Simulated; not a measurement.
# Formation enthalpy of some silicides

Method: HSE06 (PAW). References are measured values at room or unstated temperature, uncorrected, so that the deviations hold thermal and zero-point effects besides the level's error.

Values in eV/atom.

| solid | reference | HSE06 | deviation (eV/atom) |
|---|---|---|---|
| fluorite CoSi2 | -0.362† | -0.359 | +0.003 |
| ZrSi2 (Cmcm, No. 63) | -0.625† | -0.706 | -0.081 |
| C11b MoSi2 | -0.496† | -0.554 | -0.058 |
| C11b WSi2 | -0.283† | -0.370 | -0.087 |
| B20 (FeSi-type) FeSi | -0.400† | -0.021 | +0.379 |
| B20 (FeSi-type) RuSi | -0.602† | -0.861 | -0.259 |
| antifluorite Mg2Si | -0.269† | -0.189 | +0.080 |

Over these 7 solids the mean deviation is -0.003 eV/atom, the mean absolute deviation 0.135 eV/atom (median 0.081 eV/atom), and the worst case B20 (FeSi-type) FeSi at +0.379 eV/atom (run without spin polarisation, against spin-polarised bcc iron; its reference has one source); the value is too low in 4 of 7 cases.

Spin–orbit coupling is left out, also for the solids with elements from indium on (C11b WSi2); its size isn't shown.

† marks references with one source in our tables, § those from which another value on file, of any temperature, differs by over 15 %.

Differences are worked out from the printed values.

The solid named is at each level's own relaxed cell; a reference phase can be a single point on another level's cell. Caveats: exact exchange on metals is sensitive to the k mesh and can open a false gap (fluorite CoSi2, C11b MoSi2, C11b WSi2; for antifluorite Mg2Si, a semiconductor, this concerns the reference metal Mg); the relaxation could not lower the start's symmetry, so the cell can be a saddle point above a distorted one (ZrSi2). The program's density-functional and Hartree–Fock values are scalar-relativistic unless marked +SOC, with PAW data made under PBE.

Run without spin polarisation: ZrSi2, B20 (FeSi-type) FeSi, B20 (FeSi-type) RuSi. For FeSi, HSE06 may have a lower magnetic state, which would make its formation enthalpy more negative, so its deviation isn't safely the level's own error.

Not in this set, of the silicides and borides with a reference value in our tables and a result at some level: 12 for a run that failed a test (HSE06); 12 for a reference of another kind, counted apart; 11 for no value at HSE06 (not run, a failed fit, an unstable or unbound cell, or a value held back for tests); 7 for a doubt noted on the run at HSE06; 1 for another kind of cell. These can be a level's worst cases. At least 6 more with a reference value are held back for tests. Layered and molecular crystals are counted apart.

References as tabulated in Wang et al. (2021), doi:10.1038/s41598-021-94550-5.

The program is a first-principles code.
